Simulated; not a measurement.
**Question.** ZnTe (zinc blende, F-43m) is relaxed with the unnamed program at the PBE level (PAW). What lattice parameters of the conventional cell result?

**Answer.** a = 6.179 Å.

**Question.** Is it a metal or does it have a gap at this level?

**Answer.** A gap of 1.07 eV, direct.

Measured, for comparison: gap (eV) 2.43 [direct; static lattice; as given in Anna Miglio, Véronique Brousseau-Couture, Emile Godbout et al., npj Computational Materials (2020), arXiv:2011.12765] against 1.07 (no spin–orbit coupling); a (Å) 6.104 [room temperature; as given in Martin Albrecht, Beate Paulus, Hermann Stoll, Physical review. B, Condensed matter (1997), arXiv:cond-mat/9706128] against 6.179. The calculation is for a static lattice.

The PBE relaxation kept the symmetry of its start. Spin–orbit coupling is left out wherever it is not named.

Potentials: the earlier of the program's two PAW sets.
